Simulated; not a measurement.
Consider the following.

SnTe:
Space group Fm-3m (No. 225); a = b = c = 6.2359 Å, α = β = γ = 90.00°

```csv
atom,site,symmetry,x,y,z
Te,4a,m-3m,0.0000,0.0000,0.0000
Sn,4b,m-3m,0.5000,0.5000,0.5000
```
(The calculation used a cell of 2 atoms; values per cell refer to that cell.)

This is the LDA-relaxed structure.

**Question.** All from LDA in a plane-wave PAW code, unless another level is named. Predict the Debye temperature from the elastic constants.

**Answer.** 227 K.

**Question.** Next, the highest zone-centre frequency?

**Answer.** 33 cm⁻¹.

**Question.** Give the elastic constants (relaxed ions, GPa).

**Answer.** C11 = 144, C12 = 3.1, C44 = 16.5.

Symmetry was held in the LDA relaxation; of distortions, only those at the zone centre were tested. The measured gap is 0.30 eV (bulk gap, ARPES or transport; rounded; 0 K or low temperature; 4 K; as given in Yoichi Ando, Journal of the Physical Society of Japan (2013), arXiv:1304.5693), which this level misses. As this level gives no gap, shear constants depend on the k-mesh and smearing (Fermi–Dirac, 0.1 eV here). As this level gives no gap, phonon frequencies hold no LO–TO term and depend on the k-mesh and smearing (Fermi–Dirac, 0.1 eV here). Scalar-relativistic: spin–orbit coupling is off unless named, which matters more the heavier the elements.

Potentials: the later of the program's two PAW sets.
